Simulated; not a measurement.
# Al₂ (triplet): correlated methods under varied settings at distance Al1–Al2 = 3.047 Å

Aim: run Al₂ (triplet) at one geometry under a spread of methods and options, and see what each costs and gives.

Computed with an electronic-structure code, Gaussian basis. Level: the settings change from run to run.

22 further runs of the same task are left out: 13 that didn't finish, 9 set aside as unsound or not needed.

## Step 1: The geometry

The geometry derives from a PBE0/def2-TZVP stationary point (not a proven minimum). One bond is set to the value named and the two fragments are kept rigid.

2 atoms, charge 0, spin multiplicity 3.

Atoms are counted from 1 here; the program's logs count them from 0.

No contacts short enough for the rule that draws bonds.

## Step 2: BCCD on UHF/cc-pVDZ

Contents of in.yaml:

```yaml
crystal:
  periodic: [false, false, false]
  atoms:
    - {symbol: Al, position_ang: [0.000000, 0.000000, 0.000000]}
    - {symbol: Al, position_ang: [0.000000, 0.000000, 3.047000]}
basis:
  gaussian: {orbitals: cc-pVDZ}
magnetization: {spin_polarized: true, initial_magnetization: 2}
hamiltonian: {pseudopotentials: {relativity: scalar}}
correlation: {method: bccd, electrons: valence, diis_vectors: 1}
```

Started as:

```bash
$ dft run in.yaml --threads 1 --pin off --events-out ev --progress --plain --max-ram 2393MiB
```

Output (excerpt; [...] marks lines left out):

```text
Functional definition: HF
  name "HF"
  cite "Fock, Z. Phys. 61, 126 (1930) doi:10.1007/BF01340294"
  parent pbe
[...]
364 factors; integrals over basis functions are off by at most 1.1e-3 eV
[...]
mean field -13185.57064536 eV, -484.5607837160 hartree, gradient 6.0e-6 eV, S^2 2.036479; 18 other end points of the search recorded, 0 dependent functions left out
determinant -13185.57064536 eV, -484.5607837160 hartree, with singles and doubles -13188.50268847 eV, -484.6685343130 hartree
determinant -13184.97375821 eV, -484.5388485181 hartree, with singles and doubles -13188.08482207 eV, -484.6531780061 hartree
determinant -13184.48514803 eV, -484.5208924253 hartree, with singles and doubles -13187.20781120 eV, -484.6209484510 hartree
determinant -13183.83163930 eV, -484.4968764222 hartree, with singles and doubles -13186.96132910 eV, -484.6118904008 hartree
determinant -13183.19413830 eV, -484.4734486924 hartree, with singles and doubles -13186.70214132 eV, -484.6023654259 hartree
determinant -13182.88109429 eV, -484.4619445373 hartree, with singles and doubles -13185.77918692 eV, -484.5684474771 hartree
determinant -13182.20283497 eV, -484.4370189670 hartree, with singles and doubles -13185.30684519 eV, -484.5510892388 hartree
determinant -13185.57064536 eV, -484.5607837160 hartree, with singles and doubles -13188.50218783 eV, -484.6685159150 hartree
determinant -13184.97375821 eV, -484.5388485181 hartree, with singles and doubles -13188.08427624 eV, -484.6531579474 hartree
10 core orbitals not correlated: weight in the atoms' cores, before any rotation towards them, 1.000 or more for the frozen orbitals, at most 0.000 for the correlated occupied ones
reference -13185.57064536 eV, -484.5607837160 hartree; 4, 2 occupied and 22, 24 virtual orbitals, 364 factors
second order -2.08046602 eV of doubles, -0.00000000 eV of singles
cycle   1  -2.92702808 eV  change    4.5e-3 eV  update   4.6e-3
[...]
cycle   8  -2.92361542 eV  change   -4.4e-6 eV  update   6.1e-6
Total energy: -13188.49426077 eV, -484.6682246009 hartree
Relativity: scalar
```

Wall time 2.3 s (1 thread of Arm Neoverse V1, shared host).

From the report: ⟨S²⟩ of the determinant 2.036 (pure triplet: 2.00); correlation -2.9236 eV; largest double amplitude 0.10.

## Step 3: BCCD(T) on ROHF/6-31G

Contents of in.yaml:

```yaml
crystal:
  periodic: [false, false, false]
  atoms:
    - {symbol: Al, position_ang: [0.000000, 0.000000, 0.000000]}
    - {symbol: Al, position_ang: [0.000000, 0.000000, 3.047000]}
basis:
  gaussian: {orbitals: 6-31G}
magnetization: {spin_polarized: false, initial_magnetization: 2}
correlation: {method: bccd_t, electrons: outside_noble_gas}
accuracy: high
output: {forces: true}
```

The command is unchanged.

Output (excerpt; [...] marks lines left out):

```text
Functional definition: HF
  name "HF"
  cite "Fock, Z. Phys. 61, 126 (1930) doi:10.1007/BF01340294"
  parent pbe
[...]
514 factors; integrals over basis functions are off by at most 2.6e-9 eV
[...]
mean field -13162.82755278 eV, -483.7249904797 hartree, gradient 2.2e-8 eV, S^2 2.000000; 22 other end points of the search recorded, 0 dependent functions left out
[...]
determinant -13162.82755278 eV, -483.7249904797 hartree, with singles and doubles -13164.86268480 eV, -483.7997802018 hartree
determinant -13162.29967297 eV, -483.7055912543 hartree, with singles and doubles -13164.54746478 eV, -483.7881960799 hartree
determinant -13161.85462956 eV, -483.6892362110 hartree, with singles and doubles -13163.55893263 eV, -483.7518681935 hartree
determinant -13161.11402263 eV, -483.6620194082 hartree, with singles and doubles -13163.34887548 eV, -483.7441487357 hartree
[...]
determinant -13162.29967297 eV, -483.7055912543 hartree, with singles and doubles -13164.54680824 eV, -483.7881719527 hartree
10 core orbitals not correlated: weight in the atoms' cores, before any rotation towards them, 1.000 or more for the frozen orbitals, at most 0.000 for the correlated occupied ones
reference -13162.82755278 eV, -483.7249904797 hartree; 4, 2 occupied and 12, 14 virtual orbitals, 514 factors
second order -1.31515535 eV of doubles, -0.04863421 eV of singles
cycle   1  -2.03724269 eV  change   -2.4e-3 eV  update   4.0e-3
[...]
cycle  20  -2.03485097 eV  change   2.6e-10 eV  update  6.3e-10
perturbative correction -0.04729212 eV, -0.0017379534 hartree
[...]
Total energy: -13164.90969587 eV, -483.8015078271 hartree
Atom 0 at     0.000000     0.000000     0.000000 Å, force     0.000000    -0.000000     0.392110 eV/Å
Atom 1 at     0.000000     0.000000     3.047000 Å, force    -0.000000     0.000000    -0.392110 eV/Å
Dipole moment:    -0.000000    -0.000000    -0.000000 e Å
```

Run time: 2.6 s. Hardware: 1 thread of Arm Neoverse V1, shared host.

From the report: correlation -2.0821 eV; largest double amplitude 0.11.

## Step 4: CCSD on ROHF/pcseg-2

Contents of in.yaml:

```yaml
crystal:
  periodic: [false, false, false]
  atoms:
    - {symbol: Al, position_ang: [0.000000, 0.000000, 0.000000]}
    - {symbol: Al, position_ang: [0.000000, 0.000000, 3.047000]}
basis:
  gaussian: {orbitals: pcseg-2}
magnetization: {spin_polarized: false, initial_magnetization: 2}
correlation: {method: ccsd, electrons: outside_noble_gas, diis_vectors: 2}
scf: {omitted_lower_state_checks: [cluster_reference]}
output: {forces: true}
```

The command is unchanged.

Output (excerpt; [...] marks lines left out):

```text
Functional definition: HF
  name "HF"
  cite "Fock, Z. Phys. 61, 126 (1930) doi:10.1007/BF01340294"
  parent pbe
[...]
441 factors; integrals over basis functions are off by at most 1.3e-3 eV
[...]
mean field -13163.69350858 eV, -483.7568137684 hartree, gradient 1.7e-6 eV, S^2 2.000000; 17 other end points of the search recorded, 0 dependent functions left out
10 core orbitals not correlated: weight in the atoms' cores, before any rotation towards them, 1.000 or more for the frozen orbitals, at most 0.000 for the correlated occupied ones
reference -13163.69350858 eV, -483.7568137684 hartree; 4, 2 occupied and 54, 56 virtual orbitals, 441 factors
second order -2.23769995 eV of doubles, -0.05837803 eV of singles
cycle   1  -2.71070648 eV  change   -4.1e-1 eV  update   8.4e-2
[...]
cycle  18  -2.95949257 eV  change   -4.1e-8 eV  update   1.6e-7
[...]
Total energy: -13166.65300116 eV, -483.8655731145 hartree
Atom 0 at     0.000000     0.000000     0.000000 Å, force    -0.000000     0.000000     0.812482 eV/Å
Atom 1 at     0.000000     0.000000     3.047000 Å, force     0.000000     0.000000    -0.812482 eV/Å
Dipole moment:     0.000000     0.000000    -0.000000 e Å
Checks for a lower state left out: cluster_reference
```

It took 6.5 s on 1 thread of Arm Neoverse V1, shared host.

From the report: correlation -2.9595 eV; T1 0.029; largest double amplitude 0.09.

## Step 5: MRCISD+Q(6,6)/STO-3G

Contents of in.yaml:

```yaml
crystal:
  periodic: [false, false, false]
  atoms:
    - {symbol: Al, position_ang: [0.000000, 0.000000, 0.000000]}
    - {symbol: Al, position_ang: [0.000000, 0.000000, 3.047000]}
basis:
  gaussian: {orbitals: STO-3G}
magnetization: {spin_polarized: false, initial_magnetization: 2}
correlation: {method: fic_mrcisd_q, electrons: outside_noble_gas, active_space: {window: {electrons: 6, orbitals: 6}, states: [{multiplicity: 3, weights: [0.5, 1, 0.5]}]}}
```

Launched as before.

Output:

```text
Functional definition: HF
  name "HF"
  cite "Fock, Z. Phys. 61, 126 (1930) doi:10.1007/BF01340294"
  parent pbe
  exchange = exact_x
  correlation = 0
279 factors; integrals over basis functions are off by at most 2.4e-8 eV
mean field evaluation 1: about -12999.3242 eV, gradient 2.3e0 eV
mean field evaluation 2: about -12999.3287 eV, gradient 2.2e0 eV
mean field evaluation 4: about -12999.3693 eV, gradient 4.3e-2 eV
mean field evaluation 8: about -12999.3693 eV, gradient 2.9e-3 eV
mean field evaluation 16: about -12999.5807 eV, gradient 1.3e0 eV
mean field evaluation 32: about -13000.0055 eV, gradient 4.3e-1 eV
mean field evaluation 64: about -12999.3693 eV, gradient 1.6e-6 eV
mean field evaluation 96: about -13000.0104 eV, gradient 7.3e-1 eV
mean field evaluation 128: about -12999.2440 eV, gradient 2.4e0 eV
mean field evaluation 160: about -12999.3693 eV, gradient 1.7e-3 eV
mean field -13000.02288761 eV, -477.7420293876 hartree, gradient 2.1e-6 eV, S^2 2.000000; 20 other end points of the search recorded, 0 dependent functions left out
reference -12999.41637160 eV, -477.7197403356 hartree; 14, 12 occupied and 4, 6 virtual orbitals, 279 factors
state -13000.75127234 eV, -477.7687970327 hartree
state -13000.74888671 eV, -477.7687093624 hartree
state -13000.26281833 eV, -477.7508466791 hartree
contracted CI cycle   1: correlation 0.00000000 eV, 0.0000000000 hartree, residual 3.77e0 eV
contracted CI cycle   2: correlation -0.72554255 eV, -0.0266631968 hartree, residual 1.20e0 eV
contracted CI cycle   3: correlation -0.78813857 eV, -0.0289635581 hartree, residual 2.91e-1 eV
contracted CI cycle   4: correlation -0.79265347 eV, -0.0291294777 hartree, residual 1.10e-1 eV
contracted CI cycle   5: correlation -0.79343454 eV, -0.0291581816 hartree, residual 4.84e-2 eV
contracted CI cycle   6: correlation -0.79351801 eV, -0.0291612491 hartree, residual 1.72e-2 eV
contracted CI cycle   7: correlation -0.79353077 eV, -0.0291617178 hartree, residual 4.74e-3 eV
contracted CI cycle   8: correlation -0.79353178 eV, -0.0291617549 hartree, residual 1.28e-3 eV
contracted CI cycle   9: correlation -0.79353185 eV, -0.0291617577 hartree, residual 3.84e-4 eV
state -13000.75127234 eV, -477.7687970327 hartree; corrected -13001.59178147 eV, -477.7996851735 hartree
contracted CI cycle   1: correlation 0.00000000 eV, 0.0000000000 hartree, residual 3.73e0 eV
contracted CI cycle   2: correlation -0.68691661 eV, -0.0252437200 hartree, residual 1.28e0 eV
contracted CI cycle   3: correlation -0.77098922 eV, -0.0283333313 hartree, residual 6.20e-1 eV
contracted CI cycle   4: correlation -0.83474257 eV, -0.0306762237 hartree, residual 9.31e-1 eV
contracted CI cycle   5: correlation -0.93144013 eV, -0.0342297936 hartree, residual 5.54e-1 eV
contracted CI cycle   6: correlation -0.94625201 eV, -0.0347741200 hartree, residual 2.28e-1 eV
contracted CI cycle   7: correlation -0.94878500 eV, -0.0348672055 hartree, residual 7.58e-2 eV
contracted CI cycle   8: correlation -0.94912527 eV, -0.0348797105 hartree, residual 4.03e-2 eV
contracted CI cycle   9: correlation -0.94921247 eV, -0.0348829148 hartree, residual 1.96e-2 eV
contracted CI cycle  10: correlation -0.94922801 eV, -0.0348834860 hartree, residual 7.02e-3 eV
contracted CI cycle  11: correlation -0.94923081 eV, -0.0348835889 hartree, residual 3.02e-3 eV
contracted CI cycle  12: correlation -0.94923134 eV, -0.0348836084 hartree, residual 1.32e-3 eV
contracted CI cycle  13: correlation -0.94923143 eV, -0.0348836117 hartree, residual 3.56e-4 eV
contracted CI cycle  14: correlation -0.94923144 eV, -0.0348836119 hartree, residual 1.90e-4 eV
contracted CI cycle  15: correlation -0.94923144 eV, -0.0348836120 hartree, residual 1.30e-4 eV
contracted CI cycle  16: correlation -0.94923144 eV, -0.0348836120 hartree, residual 5.23e-5 eV
contracted CI cycle  17: correlation -0.94923144 eV, -0.0348836120 hartree, residual 1.44e-5 eV
state -13000.74888671 eV, -477.7687093624 hartree; corrected -13002.03405576 eV, -477.8159384541 hartree
contracted CI cycle   1: correlation 0.00000000 eV, 0.0000000000 hartree, residual 3.79e0 eV
contracted CI cycle   2: correlation -0.63362407 eV, -0.0232852551 hartree, residual 1.33e0 eV
contracted CI cycle   3: correlation -0.70338699 eV, -0.0258489951 hartree, residual 3.68e-1 eV
contracted CI cycle   4: correlation -0.71110673 eV, -0.0261326905 hartree, residual 2.11e-1 eV
contracted CI cycle   5: correlation -0.71961344 eV, -0.0264453060 hartree, residual 3.04e-1 eV
contracted CI cycle   6: correlation -0.72411316 eV, -0.0266106679 hartree, residual 1.37e-1 eV
contracted CI cycle   7: correlation -0.72505021 eV, -0.0266451039 hartree, residual 6.12e-2 eV
contracted CI cycle   8: correlation -0.72531749 eV, -0.0266549261 hartree, residual 3.62e-2 eV
contracted CI cycle   9: correlation -0.72539727 eV, -0.0266578580 hartree, residual 2.08e-2 eV
contracted CI cycle  10: correlation -0.72541685 eV, -0.0266585775 hartree, residual 7.27e-3 eV
contracted CI cycle  11: correlation -0.72541872 eV, -0.0266586464 hartree, residual 2.03e-3 eV
contracted CI cycle  12: correlation -0.72541887 eV, -0.0266586517 hartree, residual 5.46e-4 eV
state -13000.26281833 eV, -477.7508466791 hartree; corrected -13001.04123999 eV, -477.7794531474 hartree
an earlier search ended where averaged states of different weights were degenerate, so these states were given the mean of their weights and the orbitals were optimised with it; in the result, neighbours among these states lie up to 2.4e-3 eV apart
Total energy: -13001.61999896 eV, -477.8007221472 hartree
```

Wall time 6.5 s (1 thread of Arm Neoverse V1, shared host).

From the report: 200 determinants; active occupations (of the averaged states) 1.97, 1.96, 0.76, 0.64, 0.44, 0.23.

[end of part 1 of 2]
